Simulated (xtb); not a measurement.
Relaxation of C2H (intended: SMILES [C]#C; bond C2-H3 stretched by 1.4 A). Method: GFN2-xTB in xtb.

```bash
xtb start.xyz --gfn 2 --chrg 0 --uhf 1 --ohess vtight --cycles 600 --iterations 500
```

```xyz
3

C     -0.189910     1.227215    -1.030758
C     -0.075321     0.325577    -0.259311
H      0.265327    -1.552809     1.290042
```

Output:

```
   -------------------------------------------------
          |                Calculation Setup                |
           -------------------------------------------------

          program call               : xtb start.xyz --gfn 2 --chrg 0 --uhf 1 --ohess vtight --cycles 600 --iterations 500
          coordinate file            : start.xyz


molecular fragmentation (1/2 indicates fragments):
112
# atoms in fragment 1/2:     2     1
 fragment masses (1/2) :       24.02        1.01
CMA distance (Bohr)    :   5.772
constraining FC (au)   :  0.0500

           -------------------------------------------------
          |                 G F N 2 - x T B                 |
           -------------------------------------------------

        Reference                      10.1021/acs.jctc.8b01176
      * Hamiltonian:
        H0-scaling (s, p, d)           1.850000    2.230000    2.230000
        zeta-weighting                 0.500000
      * Dispersion:
        s8                             2.700000
        a1                             0.520000
        a2                             5.000000
        s9                             5.000000
      * Repulsion:
        kExp                           1.500000    1.000000
        rExp                           1.000000
      * Coulomb:
        alpha                          2.000000
        third order                    shell-resolved
        anisotropic                    true
        a3                             3.000000
        a5                             4.000000
        cn-shift                       1.200000
        cn-exp                         4.000000
        max-rad                        5.000000


          ...................................................
          :                      SETUP                      :
          :.................................................:
          :  # basis functions                   9          :
          :  # atomic orbitals                   9          :
          :  # shells                            5          :
          :  # electrons                         9          :
          :  max. iterations                   500          :
          :  Hamiltonian                  GFN2-xTB          :
          :  restarted?                      false          :
          :  GBSA solvation                  false          :
          :  PC potential                    false          :
          :  electronic temp.          300.0000000     K    :
          :  accuracy                    1.0000000          :
          :  -> integral cutoff          0.2500000E+02      :
          :  -> integral neglect         0.1000000E-07      :
          :  -> SCF convergence          0.1000000E-05 Eh   :
          :  -> wf. convergence          0.1000000E-03 e    :
          :  Broyden damping             0.4000000          :
          :  net charge                          0          :
          :  unpaired electrons                  1          :
          ...................................................

 iter      E             dE          RMSdq      gap      omega  full diag
   1     -4.5599544 -0.455995E+01  0.956E+00    2.16       0.0  T
   2     -4.5611958 -0.124144E-02  0.563E+00    1.76       1.0  T
   3     -4.5067512  0.544446E-01  0.339E+00    1.84       1.0  T
   4     -4.5621730 -0.554217E-01  0.476E-01    1.74       1.0  T
   5     -4.5626130 -0.439997E-03  0.252E-01    1.74       1.0  T
   6     -4.5626207 -0.770383E-05  0.192E-02    1.74       3.0  T
   7     -4.5626208 -0.125554E-06  0.845E-03    1.74       6.8  T
   8     -4.5626209 -0.569050E-07  0.275E-03    1.74      21.0  T
   9     -4.5626209 -0.257874E-08  0.224E-04    1.74     257.5  T
  10     -4.5626209  0.494174E-10  0.200E-04    1.74     288.4  T

   *** convergence criteria satisfied after 10 iterations ***

         #    Occupation            Energy/Eh            Energy/eV
      -------------------------------------------------------------
         1        2.0000           -0.6447087             -17.5434
         2        2.0000           -0.4916016             -13.3772
         3        2.0000           -0.4573500             -12.4451
         4        2.0000           -0.4573422             -12.4449
         5        1.0000           -0.4126157             -11.2278 (HOMO)
         6                         -0.3487504              -9.4900 (LUMO)
         7                         -0.1888883              -5.1399
         8                         -0.1888800              -5.1397
         9                          1.0096502              27.4740
      -------------------------------------------------------------
                  HL-Gap            0.0638653 Eh            1.7379 eV
             Fermi-level           -0.4076735 Eh          -11.0934 eV


         :::::::::::::::::::::::::::::::::::::::::::::::::::::
         ::                     SUMMARY                     ::
[...]
SCC accuracy         :   0.30000
Hessian scale factor :   1.00000
frozen atoms in %    :   0.00000    0
RMS gradient         :   0.00036

writing file <hessian>.

 vibrational frequencies (cm⁻¹)
eigval :        0.00     0.00     0.00     0.00     0.00   397.22
eigval :      397.62  2202.50  3230.49
           -------------------------------------------------
          |                Property Printout                |
           -------------------------------------------------

    * Orbital Energies and Occupations

         #    Occupation            Energy/Eh            Energy/eV
      -------------------------------------------------------------
         1        2.0000           -0.6251001             -17.0098
         2        2.0000           -0.5351518             -14.5622
         3        2.0000           -0.4410188             -12.0007
         4        2.0000           -0.4410132             -12.0006
         5        1.0000           -0.3989078             -10.8548 (HOMO)
         6                         -0.1716317              -4.6703 (LUMO)
         7                         -0.1715993              -4.6695
         8                          0.1664364               4.5290
         9                          1.2414915              33.7827
      -------------------------------------------------------------
                  HL-Gap            0.2272760 Eh            6.1845 eV
             Fermi-level           -0.3524574 Eh           -9.5909 eV

     #   Z          covCN         q      C6AA      α(0)
     1   6 C        0.981    -0.049    37.438    10.277
     2   6 C        1.908    -0.073    33.104     9.292
     3   1 H        0.927     0.123     1.592     1.973

 Mol. C6AA /au·bohr⁶  :        172.452274
 Mol. C8AA /au·bohr⁸  :       4654.799609
 Mol. α(0) /au        :         21.542034


Wiberg/Mayer (AO) data.
largest (>0.10) Wiberg bond orders for each atom

 ---------------------------------------------------------------------------
     #   Z sym  total        # sym  WBO       # sym  WBO       # sym  WBO
 ---------------------------------------------------------------------------
     1   6 C    3.136 --     2 C    3.056
     2   6 C    3.953 --     1 C    3.056     3 H    0.897
     3   1 H    0.977 --     2 C    0.897
 ---------------------------------------------------------------------------

Topologies differ in total number of bonds
Writing topology from bond orders to xtbtopo.mol

molecular dipole:
                 x           y           z       tot (Debye)
 q only:        0.043      -0.271       0.228
   full:        0.050      -0.308       0.257       1.028
molecular quadrupole (traceless):
                xx          xy          yy          xz          yz          zz
 q only:       -0.144      -0.040       0.110       0.033      -0.219       0.034
  q+dip:       -1.727      -0.509       1.338       0.426      -2.631       0.389
   full:       -0.843      -0.236       0.646       0.198      -1.281       0.197
Molecule has the following symmetry elements: (Cinf) (sigma)
It seems to be the Cinfv point group

           -------------------------------------------------
          |                Geometry Summary                 |
           -------------------------------------------------

      molecular mass/u    :       25.0294125
   center of mass at/Å    :       -0.0584010       0.3690407      -0.3092278
  moments of inertia/u·Å² :        0.2615698E-03   0.1118113E+02   0.1118139E+02
rotational constants/cm⁻¹ :        0.6444793E+05   0.1507686E+01   0.1507651E+01

 * 1 selected distances

     #   Z          #   Z                                           value/Å
     1   6 C        2   6 C                                       1.1919428 (max)

 * 1 distinct bonds (by element types)

   Z      Z             #   av. dist./Å        max./Å        min./Å
   6 C    6 C           1     1.1919428     1.1919428     1.1919428

           -------------------------------------------------
          |               Frequency Printout                |
           -------------------------------------------------
 vibrational frequencies (cm⁻¹)
eigval :        0.00     0.00     0.00     0.00     0.00   397.22
eigval :      397.62  2202.50  3230.49
 reduced masses (amu)
   1:  9.80   2: 11.59   3: 11.57   4: 11.28   5:  9.49   6:  3.95   7:  3.95   8: 10.89
   9:  2.58
 IR intensities (km·mol⁻¹)
   1:  3.93   2:  0.00   3:  0.00   4:  0.06   5:  3.99   6:  5.54   7:  5.55   8:  0.65
   9: 26.62
 Raman intensities (Ä⁴*amu⁻¹)
   1:  0.00   2:  0.00   3:  0.00   4:  0.00   5:  0.00   6:  0.00   7:  0.00   8:  0.00
   9:  0.00
 output can be read by thermo (or use thermo option).
 writing <g98.out> molden fake output.
 recommended (thermochemical) frequency scaling factor: 1.0
           -------------------------------------------------
          |             Thermodynamic Functions             |
           -------------------------------------------------

cin symmetry found (for desy threshold:  0.10E+00) used in thermo

          ...................................................
          :                      SETUP                      :
          :.................................................:
          :  # frequencies                           4      :
          :  # imaginary freq.                       0      :
          :  linear?                              true      :
          :  only rotor calc.                    false      :
          :  symmetry                              cin      :
          :  rotational number                       1      :
          :  scaling factor                  1.0000000      :
          :  rotor cutoff                   50.0000000 cm⁻¹ :
          :  imag. cutoff                  -20.0000000 cm⁻¹ :
          :.................................................:

    mode    ω/cm⁻¹     T·S(HO)/kcal·mol⁻¹    T·S(FR)/kcal·mol⁻¹   T·S(vib)
   ------------------------------------------------------------------------
   ------------------------------------------------------------------------

   temp. (K)  partition function   enthalpy   heat capacity  entropy
                                   cal/mol     cal/K/mol   cal/K/mol   J/K/mol
 298.15  VIB   1.37                  391.573      2.957      1.945
         ROT   137.                  592.502      1.987     11.771
         INT   189.                  984.074      4.944     13.716
         TR   0.121E+27             1481.254      4.968     35.573
         TOT                        2465.3282     9.9121    49.2894   206.2268

       T/K    H(0)-H(T)+PV         H(T)/Eh          T*S/Eh         G(T)/Eh
   ------------------------------------------------------------------------
    298.15    0.392875E-02    0.181168E-01    0.234190E-01   -0.530217E-02
   ------------------------------------------------------------------------

         :::::::::::::::::::::::::::::::::::::::::::::::::::::
         ::                  THERMODYNAMIC                  ::
         :::::::::::::::::::::::::::::::::::::::::::::::::::::
         :: total free energy          -4.583203759424 Eh   ::
         ::.................................................::
         :: total energy               -4.577901584982 Eh   ::
         :: zero point energy           0.014188052530 Eh   ::
         :: G(RRHO) w/o ZPVE           -0.019490226973 Eh   ::
         :: G(RRHO) contrib.           -0.005302174442 Eh   ::
         :::::::::::::::::::::::::::::::::::::::::::::::::::::

optimized geometry written to: xtbopt.xyz


           -------------------------------------------------
          | TOTAL ENERGY               -4.577901584982 Eh   |
          | TOTAL ENTHALPY             -4.559784781928 Eh   |
          | TOTAL FREE ENERGY          -4.583203759424 Eh   |
          | GRADIENT NORM               0.000363466521 Eh/α |
          | HOMO-LUMO GAP               6.184495702514 eV   |
           -------------------------------------------------
```

The stretched C-H bond closes again and the run ends at linear C2H, a minimum with no imaginary frequencies and a small residual gradient norm of 0.00036 Eh/bohr.
